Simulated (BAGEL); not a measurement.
**HF/def2-SVP (density fitting with cc-pvqz-jkfit) run of C5H8 (1,1-dimethylallene)**

What is the energy change on altering one bond length of C5H8 (1,1-dimethylallene) at HF/def2-SVP (density fitting with cc-pvqz-jkfit)? 

The results are computed with BAGEL 1.2.2.

1 further run of the same task is left out (it didn't finish).

**The experiment to reproduce.**

From NIST CCCBDB, for the gas: dipole moment 0.55 D.

The runs below are set against these values where they give the same quantity.

## (1) The system as given

C5H8: 13 atoms, total charge 0, spin state singlet. As SMILES, `C=C=C(C)C`. The coordinates come from a PBE0-D4/def2-TZVP relaxation.

Bond lengths: C1–C2 1.301 Å, C2–C3 1.304 Å, C3–C4 1.501 Å, C3–C5 1.501 Å, C1–H6 1.086 Å, C1–H7 1.086 Å, C4–H8 1.095 Å, C4–H9 1.089 Å, C4–H10 1.095 Å, C5–H11 1.095 Å, C5–H12 1.095 Å, C5–H13 1.089 Å. Some angles: C1–C2–C3 180.0°, C2–C3–C4 121.6°, C2–C3–C5 121.6°, C4–C3–C5 116.8°, C2–C1–H6 121.4°, C2–C1–H7 121.4°, C3–C4–H8 110.4°, C3–C4–H9 111.7°, C3–C4–H10 110.4°, C3–C5–H11 110.4°.

## (2) A single-point energy at HF/def2-SVP (density fitting with cc-pvqz-jkfit)

calc.json

```json
{ "bagel" : [

{
  "title" : "molecule",
  "basis" : "svp",
  "df_basis" : "cc-pvqz-jkfit",
  "angstrom" : true,
  "geometry" : [
    { "atom" : "C", "xyz" : [      -1.820820,       0.665170,      -1.416290 ] },
    { "atom" : "C", "xyz" : [      -0.833910,       0.304840,      -0.648500 ] },
    { "atom" : "C", "xyz" : [       0.155090,      -0.056520,       0.120770 ] },
    { "atom" : "C", "xyz" : [       0.831080,       0.916070,       1.043000 ] },
    { "atom" : "C", "xyz" : [       0.672960,      -1.465510,       0.126930 ] },
    { "atom" : "H", "xyz" : [      -2.851840,       0.603780,      -1.080100 ] },
    { "atom" : "H", "xyz" : [      -1.649170,       1.040300,      -2.421080 ] },
    { "atom" : "H", "xyz" : [       0.757220,       0.573430,       2.080400 ] },
    { "atom" : "H", "xyz" : [       0.391020,       1.910190,       0.974110 ] },
    { "atom" : "H", "xyz" : [       1.897460,       0.989890,       0.805400 ] },
    { "atom" : "H", "xyz" : [       0.590230,      -1.898640,       1.129240 ] },
    { "atom" : "H", "xyz" : [       1.733980,      -1.483800,      -0.143160 ] },
    { "atom" : "H", "xyz" : [       0.126690,      -2.099200,      -0.570700 ] }
  ]
},

{ "title" : "hf" },

{ "title" : "print", "file" : "orbitals.molden", "orbitals" : true }

]}
```

The run is started by

```bash
$ BAGEL_NUM_THREADS=1 BAGEL calc.json > calc.out
```

Output:

```text
* using 1 threads per process

  ===============================================================
  ===============================================================

  *** Geometry ***

  { "atom" : "C", "xyz" : [     -3.440851,      1.256989,     -2.676400 ] },
  { "atom" : "C", "xyz" : [     -1.575862,      0.576064,     -1.225487 ] },
  { "atom" : "C", "xyz" : [      0.293078,     -0.106807,      0.228222 ] },
  { "atom" : "C", "xyz" : [      1.570514,      1.731121,      1.970984 ] },
  { "atom" : "C", "xyz" : [      1.271710,     -2.769413,      0.239863 ] },
  { "atom" : "H", "xyz" : [     -5.389197,      1.140979,     -2.041093 ] },
  { "atom" : "H", "xyz" : [     -3.116480,      1.965882,     -4.575178 ] },
  { "atom" : "H", "xyz" : [      1.430938,      1.083626,      3.931386 ] },
  { "atom" : "H", "xyz" : [      0.738921,      3.609736,      1.840801 ] },
  { "atom" : "H", "xyz" : [      3.585680,      1.870621,      1.521985 ] },
  { "atom" : "H", "xyz" : [      1.115373,     -3.587910,      2.133954 ] },
  { "atom" : "H", "xyz" : [      3.276747,     -2.803976,     -0.270533 ] },
  { "atom" : "H", "xyz" : [      0.239409,     -3.966913,     -1.078467 ] },

  Number of auxiliary basis functions:      938

  Since a DF basis is specified, we compute 2- and 3-index integrals:
    o Being stored without compression. Storage requirement is 0.091 GB

  Number of basis functions:      110
  Number of electrons      :       38

    * METHOD: MOLECULE                             1.16

  *** RHF ***

  === Nuclear Repulsion ===
   157.9181337097

      * DIIS with orbital gradients will be used.

  === RHF iteration (svp) ===
      0       -193.63386419          0.01245785           0.20
      1       -193.78094198          0.00479692           0.21
      2       -193.79761552          0.00132058           0.21
      3       -193.79927877          0.00043239           0.21
      4       -193.79942099          0.00007247           0.21
      5       -193.79943032          0.00001973           0.21
      6       -193.79943110          0.00000721           0.21
      7       -193.79943120          0.00000400           0.21
      8       -193.79943123          0.00000073           0.21
      9       -193.79943123          0.00000017           0.21
     10       -193.79943123          0.00000006           0.21
     11       -193.79943123          0.00000002           0.20
     12       -193.79943123          0.00000001           0.20
    * SCF iteration converged.

    * Permanent dipole moment:
           (   -0.191257,     0.069927,    -0.148665) a.u.

    * METHOD: HF                                   3.09

    * METHOD: PRINT                                0.03

  ===============================================================
```

Wall time 4.5 s (1 thread of Arm Neoverse V1, shared host); peak memory 0.26 GiB.

## (3) The distorted shape

input.json

```json
{ "bagel": [

{
  "title": "molecule",
  "basis": "svp",
  "df_basis": "cc-pvqz-jkfit",
  "angstrom": true,
  "geometry": [
    { "atom": "C", "xyz": [   -2.673888,    0.606116,   -1.226218 ] },
    { "atom": "C", "xyz": [   -1.686978,    0.245786,   -0.458428 ] },
    { "atom": "C", "xyz": [   -0.697978,   -0.115574,    0.310842 ] },
    { "atom": "C", "xyz": [   -0.021988,    0.857016,    1.233072 ] },
    { "atom": "C", "xyz": [   -0.180108,   -1.524564,    0.317002 ] },
    { "atom": "H", "xyz": [   -3.704908,    0.544726,   -0.890028 ] },
    { "atom": "H", "xyz": [   -2.502238,    0.981246,   -2.231008 ] },
    { "atom": "H", "xyz": [   -0.095848,    0.514376,    2.270472 ] },
    { "atom": "H", "xyz": [   -0.462048,    1.851136,    1.164182 ] },
    { "atom": "H", "xyz": [    1.897460,    0.989890,    0.805400 ] },
    { "atom": "H", "xyz": [   -0.262838,   -1.957694,    1.319312 ] },
    { "atom": "H", "xyz": [    0.880912,   -1.542854,    0.046912 ] },
    { "atom": "H", "xyz": [   -0.726378,   -2.158254,   -0.380628 ] }
  ]
},
{
  "title": "hf"
},
{
  "title": "print",
  "file": "orbitals.molden",
  "orbitals": true
}

]}
```

The run is started by

```bash
$ BAGEL_NUM_THREADS=1 BAGEL input.json > input.out
```

Output:

```text
* using 1 threads per process

  ===============================================================
  ===============================================================

  *** Geometry ***

  { "atom" : "C", "xyz" : [     -5.052916,      1.145393,     -2.317216 ] },
  { "atom" : "C", "xyz" : [     -3.187926,      0.464468,     -0.866303 ] },
  { "atom" : "C", "xyz" : [     -1.318987,     -0.218403,      0.587406 ] },
  { "atom" : "C", "xyz" : [     -0.041551,      1.619526,      2.330168 ] },
  { "atom" : "C", "xyz" : [     -0.340355,     -2.881008,      0.599047 ] },
  { "atom" : "H", "xyz" : [     -7.001261,      1.029383,     -1.681909 ] },
  { "atom" : "H", "xyz" : [     -4.728545,      1.854286,     -4.215994 ] },
  { "atom" : "H", "xyz" : [     -0.181126,      0.972030,      4.290570 ] },
  { "atom" : "H", "xyz" : [     -0.873144,      3.498140,      2.199985 ] },
  { "atom" : "H", "xyz" : [      3.585680,      1.870621,      1.521985 ] },
  { "atom" : "H", "xyz" : [     -0.496692,     -3.699505,      2.493138 ] },
  { "atom" : "H", "xyz" : [      1.664682,     -2.915572,      0.088651 ] },
  { "atom" : "H", "xyz" : [     -1.372655,     -4.078509,     -0.719283 ] },

  Number of auxiliary basis functions:      938

  Since a DF basis is specified, we compute 2- and 3-index integrals:
    o Being stored without compression. Storage requirement is 0.091 GB

  Number of basis functions:      110
  Number of electrons      :       38

    * METHOD: MOLECULE                             1.21

  *** RHF ***

  === Nuclear Repulsion ===
   155.5621390681

      * DIIS with orbital gradients will be used.

  === RHF iteration (svp) ===
      0       -193.46993577          0.01276563           0.21
      1       -193.62853324          0.00618729           0.20
      2       -193.65762995          0.00165275           0.21
      3       -193.66068753          0.00064487           0.21
      4       -193.66106382          0.00012818           0.21
      5       -193.66110158          0.00004334           0.21
      6       -193.66110457          0.00002128           0.21
      7       -193.66110526          0.00000490           0.20
      8       -193.66110531          0.00000165           0.20
      9       -193.66110531          0.00000073           0.20
     10       -193.66110531          0.00000031           0.21
     11       -193.66110531          0.00000012           0.21
     12       -193.66110531          0.00000004           0.21
     13       -193.66110531          0.00000002           0.21
     14       -193.66110531          0.00000001           0.21
    * SCF iteration converged.

    * Permanent dipole moment:
           (    0.575207,     0.156677,    -0.080406) a.u.

    * METHOD: HF                                   3.52

    * METHOD: PRINT                                0.03

  ===============================================================
```

Run time: 5.1 s. Hardware: 1 thread of Arm Neoverse V1, shared host; peak memory 0.26 GiB.

## (4) What came out

Level: HF/def2-SVP (density fitting with cc-pvqz-jkfit).

| quantity | value |
| --- | --- |
| first shape: total energy | -193.79943 Eh |
| first shape: dipole moment | 0.64 D |
| first shape: HOMO energy | -9.43 eV |
| first shape: LUMO energy | 4.79 eV |
| first shape: HOMO–LUMO gap | 14.21 eV |
| distorted shape: total energy | -193.66111 Eh |
| distorted shape: dipole moment | 1.53 D |
| distorted shape: HOMO energy | -9.09 eV |
| distorted shape: LUMO energy | 1.85 eV |
| distorted shape: HOMO–LUMO gap | 10.94 eV |
| energy change with the C4–H10 bond stretched from 1.095 to 1.971 Å | 3.764 eV |

**Reading.** With the C4–H10 bond stretched from 1.095 to 1.971 Å the energy rises by 3.76 eV (363 kJ/mol). The first shape isn't relaxed at this level, so the change isn't measured from a minimum. A restricted reference can't describe the breaking bond well at this length. Experiment gives 0.55 D for the dipole moment (NIST CCCBDB), so the computed value is 0.09 D (17 %) too high.
